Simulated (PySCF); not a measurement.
# CH2S (methanethial) at PBE/def2-TZVPP

Aim: the vertical singlet–triplet gap of CH2S (methanethial) at PBE/def2-TZVPP, from 2 runs. 

The calculation is run with PySCF 2.14.0.

1 further run of the same task is left out (set aside as unsound or not needed).

**Measured values to compare with.**

From NIST CCCBDB, for the gas: dipole moment 1.65 D.

The results are compared with them further down.

## 1. The structure to begin with

CH2S has 4 atoms, charge 0, and is taken as a singlet. As SMILES, `C=S`. The shape is that of a PBE0-D4/def2-TZVP optimisation.

Bond lengths: C1–S2 1.599 Å, C1–H3 1.090 Å, C1–H4 1.090 Å. Angles: S2–C1–H3 122.2°, S2–C1–H4 122.2°, H3–C1–H4 115.6°.

## 2. The energy at PBE/def2-TZVPP

File calc.py:

```python
# C=S
from pyscf import gto, dft

mol = gto.M(
    atom='''
C     -0.181603    -0.063381    -0.075948
S      2.472499     0.862736     1.033888
H     -1.836927    -0.335030     1.120759
H     -0.453950    -0.464325    -2.078699
''',
    charge=0,
    verbose=4,
    basis='def2-tzvpp',
    max_memory=1860,
    spin=0,
    unit='bohr',
)

mf = dft.RKS(mol, xc='pbe')
mf.conv_tol = 1e-10
mf.grids.level = 5
mf.kernel()
if not mf.converged:
    mf = mf.newton().run(mf.mo_coeff, mf.mo_occ)

etot = mf.e_tot
print('E(%s) = %.9f' % ('PBE', etot))
```

On the command line:

```
$ OMP_NUM_THREADS=1 python calc.py
```

The log of the run:

```text
PySCF version 2.14.0

[INPUT] num. atoms = 4
[INPUT] num. electrons = 24
[INPUT] charge = 0
[INPUT] spin (= nelec alpha-beta = 2S) = 0
[INPUT] symmetry False subgroup None
[INPUT] Mole.unit = bohr
[INPUT] Symbol           X                Y                Z      unit          X                Y                Z       unit  Magmom
[INPUT]  1 C     -0.096100169035  -0.033539780805  -0.040189950815 AA   -0.181603000000  -0.063381000000  -0.075948000000 Bohr   0.0
[INPUT]  2 S      1.308390124822   0.456540230240   0.547109968244 AA    2.472499000000   0.862736000000   1.033888000000 Bohr   0.0
[INPUT]  3 H     -0.972059906524  -0.177290240975   0.593080121733 AA   -1.836927000000  -0.335030000000   1.120759000000 Bohr   0.0
[INPUT]  4 H     -0.240219994897  -0.245710208460  -1.100000139162 AA   -0.453950000000  -0.464325000000  -2.078699000000 Bohr   0.0

[... 61 lines left out ...]
converged SCF energy = -437.264463921455
E(PBE) = -437.264463921
```

Wall time 9 s (1 thread of Arm Neoverse V1, shared host); peak memory 0.49 GiB.

## 3. The triplet

File input.py:

```python
from pyscf import gto, dft

mol = gto.Mole()
mol.atom = [
    ('C', (-0.096100, -0.033540, -0.040190)),
    ('S', (1.308390, 0.456540, 0.547110)),
    ('H', (-0.972060, -0.177290, 0.593080)),
    ('H', (-0.240220, -0.245710, -1.100000)),
]
mol.spin = 2
mol.max_memory = 1860
mol.basis = 'def2-tzvpp'
mol.charge = 0
mol.verbose = 4
mol.build()

myscf = dft.UKS(mol)
myscf.xc = 'pbe'
myscf.grids.level = 5
myscf.conv_tol = 1e-10
myscf.kernel()
if not myscf.converged:
    myscf = myscf.newton().run(myscf.mo_coeff, myscf.mo_occ)

energy = myscf.e_tot
print('E(%s) = %.9f' % ('PBE', energy))
```

On the command line:

```
$ OMP_NUM_THREADS=1 python input.py
```

The log of the run:

```text
PySCF version 2.14.0

[INPUT] num. atoms = 4
[INPUT] num. electrons = 24
[INPUT] charge = 0
[INPUT] spin (= nelec alpha-beta = 2S) = 2
[INPUT] symmetry False subgroup None
[INPUT] Mole.unit = angstrom
[INPUT] Symbol           X                Y                Z      unit          X                Y                Z       unit  Magmom
[INPUT]  1 C     -0.096100000000  -0.033540000000  -0.040190000000 AA   -0.181602680571  -0.063381414218  -0.075948092946 Bohr   0.0
[INPUT]  2 S      1.308390000000   0.456540000000   0.547110000000 AA    2.472498764120   0.862735564909   1.033888060011 Bohr   0.0
[INPUT]  3 H     -0.972060000000  -0.177290000000   0.593080000000 AA   -1.836927176645  -0.335029544624   1.120758769957 Bohr   0.0
[INPUT]  4 H     -0.240220000000  -0.245710000000  -1.100000000000 AA   -0.453950009643  -0.464324606067  -2.078698737022 Bohr   0.0

[... 44 lines left out ...]
[... the frontier-level lines of each cycle are left out ...]
[... 5 lines left out ...]
[... 5 lines left out ...]
[... 5 lines left out ...]
[... 5 lines left out ...]
[... 5 lines left out ...]
[... 5 lines left out ...]
[... 5 lines left out ...]

cycle= 8 E= -437.199775533559  delta_E= -8.2e-08  |g|= 7.25e-05  |ddm|= 0.000451


cycle= 9 E= -437.1997755379  delta_E= -4.34e-09  |g|= 1.01e-05  |ddm|= 9.06e-05


cycle= 10 E= -437.199775537981  delta_E= -8.14e-11  |g|= 2.37e-06  |ddm|= 1.53e-05


Extra cycle  E= -437.199775537981  delta_E= 1.14e-13  |g|= 2.46e-06  |ddm|= 4.13e-06
converged SCF energy = -437.199775537981  <S^2> = 2.0047455  2S+1 = 3.003162
E(PBE) = -437.199775538
```

It took 17 s on 1 thread of Arm Neoverse V1, shared host; peak memory 0.51 GiB.

## 4. What came out

At PBE/def2-TZVPP:

```
                                        quantity          value
                           singlet: total energy  -437.26446 Eh
                          singlet: dipole moment         1.61 D
                            singlet: HOMO energy       -5.44 eV
                            singlet: LUMO energy       -3.52 eV
                          singlet: HOMO–LUMO gap        1.93 eV
                           triplet: total energy  -437.19978 Eh
                          triplet: dipole moment         0.60 D
     triplet: HOMO energy (highest over α and β)       -3.76 eV
                                   triplet: ⟨S²⟩          2.005
vertical energy of the triplet above the singlet       1.760 eV
```

At this shape the triplet lies 1.76 eV (170 kJ/mol) above the singlet. At PBE/def2-TZVPP: Experiment gives 1.65 D for the dipole moment (NIST CCCBDB), so the computed value is 0.04 D (2.3 %) too low. Mulliken charges (triplet) run from -0.25 on C1 to +0.11 on H3.
